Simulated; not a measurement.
# Rock-salt GdN, magnetic moment

Reference value: 6.88 μB (measured, low temperature, per rare-earth ion, low temperature; as tabulated in Natali et al. (2013), arXiv:1208.2410).

| level (code) | value (μB) | cell (Å³/atom) | difference (μB) |
|---|---|---|---|
| LDA | 6.83 | 14.54 | -0.05 |
| BLYP | 6.85 | 15.38 | -0.03 |
| PBE | 6.86 | 15.48 | -0.02 |
| PBEsol | 6.85 | 14.91 | -0.03 |
| RPBE | 6.87 | 15.38 | -0.01 |
| PBE-D3(BJ) | 6.86 | 15.05 | -0.02 |
| PBE-D4 | 6.86 | 15.07 | -0.02 |
| rVV10 | 6.86 | 15.70 | -0.02 |
| r²SCAN | 6.93 | 15.38 | +0.05 |
| B3LYP (VWN-RPA form) | 6.93 | 15.38 | +0.05 |
| PBE0 | 6.94 | 15.43 | +0.06 |
| r²SCAN0 | 6.97 | 15.38 | +0.09 |

With a margin of 0.07 μB (twice that across the reference) picked here for doubts on the reference and the settings, and for temperature and zero-point motion, these levels can't be ranked. Within 0.1 μB: LDA, BLYP, PBE, PBEsol, RPBE, PBE-D3(BJ), PBE-D4, rVV10, r²SCAN, B3LYP (VWN-RPA form), PBE0, r²SCAN0. The least costly first-principles kind among them: DFT without exact exchange (LDA, BLYP, PBE, PBEsol, RPBE, PBE-D3(BJ), PBE-D4, rVV10, r²SCAN).

Computed moments are spin moments: for ferromagnetic elements the cell's total per atom, else within a sphere about the site; measured ones can hold an orbital part. A moment within a sphere depends on the sphere's radius and leaves out the spin outside it, so differences below 0.1 μB here don't test the functionals. Other magnetic orders were not compared. Spin-polarised runs: LDA (parallel moments), BLYP (parallel moments), PBE (parallel moments), PBEsol (parallel moments), RPBE (parallel moments), PBE-D3(BJ) (parallel moments), PBE-D4 (parallel moments), rVV10 (parallel moments), r²SCAN (parallel moments), B3LYP (VWN-RPA form) (parallel moments), PBE0 (parallel moments), r²SCAN0 (parallel moments). LDA, BLYP, PBE, PBEsol, RPBE, PBE-D3(BJ), PBE-D4, rVV10, r²SCAN: the 4f shell is treated without U or exact exchange, so its levels and filling can be wrong. B3LYP (VWN-RPA form), PBE0, r²SCAN0: the moments near 7 μB fit a half-filled 4f shell. Values are at the level's own equilibrium cell; BLYP at the measured cell; RPBE at the measured cell; B3LYP (VWN-RPA form) at the measured cell; r²SCAN0 at the measured cell. Cutoffs and k meshes differ between the levels. The program's density-functional and Hartree–Fock values are scalar-relativistic unless marked +SOC, with PAW data made under PBE.

Differences are worked out from the printed values.

The program is a quantum-chemistry and plane-wave code.
